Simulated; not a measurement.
**SiP+ (singlet): trial inputs and their diagnosis at distance Si1–P2 = 4.227 Å**

3 inputs are run for SiP+ (singlet) as typed; the log has to tell whether the result can be used and what must change.

The runs use an electronic-structure code, Gaussian basis; the settings change from run to run.

25 further runs of the same task are left out: 1 for a known fault of the program, 19 that didn't finish, 5 set aside as unsound or not needed.

## (1) The system

The geometry derives from a PBE0/def2-TZVP stationary point (not a proven minimum). One bond is set to the value named and the two fragments are kept rigid.

2 atoms, charge 1, spin multiplicity 1.

Atoms are counted from 1 here; the program's logs count them from 0.

No contacts short enough for the rule that draws bonds.

## (2) Attempt 1

The input, in.yaml:

```yaml
crystal:
  periodic: [false, false, false]
  atoms:
    - {symbol: Si, position_ang: [0.000000, 0.000000, 0.000000]}
    - {symbol: P, position_ang: [0.000000, 0.000000, 4.227000]}
basis:
  gaussian: {orbitals: 6-31G}
total_charge: 1
hamiltonian: {xc: r2scan}
correlation: {active_space: {window: {electrons: 2, orbitals: 2}}}
accuracy: high
```

The run is started by

```bash
$ dft run in.yaml --threads 1 --pin off --events-out ev --progress --plain --max-ram 2393MiB
```

Standard output:

```text
Error: invalid value for `correlation.active_space`: it starts from restricted Hartree–Fock orbitals; set hamiltonian.xc: hf without magnetization.spin_polarized
```

It took 0.03 s on 1 thread of AMD EPYC 9R45, shared host.

**Diagnosis.** The run was refused. An active space is asked on a functional's orbitals. Fix: start from Hartree-Fock.

## (3) Attempt 2

The input, in.yaml:

```yaml
crystal:
  periodic: [false, false, false]
  atoms:
    - {symbol: Si, position_ang: [0.000000, 0.000000, 0.000000]}
    - {symbol: P, position_ang: [0.000000, 0.000000, 4.227000]}
basis:
  gaussian: {orbitals: 6-31G}
total_charge: 1
correlation: {active_space: {window: {electrons: 2, orbitals: 2}, places: [1, 2]}}
```

The command is unchanged.

Standard output:

```text
Error: invalid value for `correlation.active_space`: name one of window, places and ras
```

Run time: 0.03 s. Hardware: 1 thread of AMD EPYC 9R45, shared host.

Diagnosis: The run was refused. The active space is defined twice. Cure: keep one definition.

## (4) Attempt 3

The input, in.yaml:

```yaml
crystal:
  periodic: [false, false, false]
  atoms:
    - {symbol: Si, position_ang: [0.050000, 0.300000, 4.277000]}
    - {symbol: P, position_ang: [0.000000, 0.000000, 4.227000]}
basis:
  gaussian: {orbitals: 6-31G}
total_charge: 1
magnetization: {spin_polarized: true, initial_magnetization: 0}
correlation: {method: ccsd_t, electrons: all}
scf: {lower_state_search: light}
output: {forces: true}
```

Same command.

Standard output (excerpt; [...] marks lines left out):

```text
Functional definition: HF
  name "HF"
  cite "Fock, Z. Phys. 61, 126 (1930) doi:10.1007/BF01340294"
  parent pbe
[...]
299 factors; integrals over basis functions are off by at most 4.0e-5 eV
[...]
a density is far from that of the atoms, so the factors are made again for it
326 factors; integrals over basis functions are off by at most 4.0e-5 eV
[...]
mean field -14975.95496834 eV, -550.3561940197 hartree, gradient 7.3e-7 eV, S^2 0.000000; 4 other end points of the search recorded, 0 dependent functions left out
determinant -14975.95496834 eV, -550.3561940197 hartree, with singles and doubles -14976.94490075 eV, -550.3925733649 hartree
determinant -14972.95988422 eV, -550.2461267083 hartree, with singles and doubles -14974.35892431 eV, -550.2975404834 hartree
reference -14975.95496834 eV, -550.3561940197 hartree; 14, 14 occupied and 12, 12 virtual orbitals, 326 factors
second order -0.84899741 eV of doubles, -0.00000000 eV of singles
cycle   1  -1.00929374 eV  change   -2.4e-1 eV  update   1.5e-2
[...]
cycle  10  -1.02188473 eV  change    2.5e-7 eV  update   7.0e-7
perturbative correction -0.00966994 eV, -0.0003553637 hartree
[...]
Total energy: -14976.98652301 eV, -550.3941029546 hartree
Atom 0 at     0.050000     0.300000     4.277000 Å, force  2422.814752 14536.888514  2422.814752 eV/Å
Atom 1 at     0.000000     0.000000     4.227000 Å, force -2422.814752 -14536.888514 -2422.814752 eV/Å
Dipole moment:     0.024013     0.144078     0.024013 e Å
```

It took 1.6 s on 1 thread of AMD EPYC 9R45, shared host.

What is wrong: The run converged, which proves nothing about the input. One atom lies on top of another. The shortest distance is 0.31 Å, against 4.23 Å in the geometry of step 1. Its energy belongs to another geometry. Fix: restore its position.

## (5) How the runs ended

| attempt | level | ended | cause | time |
| --- | --- | --- | --- | --- |
| 1 | CASSCF(2,2)/6-31G | refused | an active space is asked on a functional's orbitals | 0.03 s |
| 2 | CASSCF(2,2)/6-31G | refused | the active space is defined twice | 0.03 s |
| 3 | CCSD(T) on UHF/6-31G | converged | one atom lies on top of another | 1.6 s |

2 refused, 1 converged. The input that converges on a wrong geometry or spin is the dangerous one: no error points at it, so geometry and ⟨S²⟩ have to be checked.
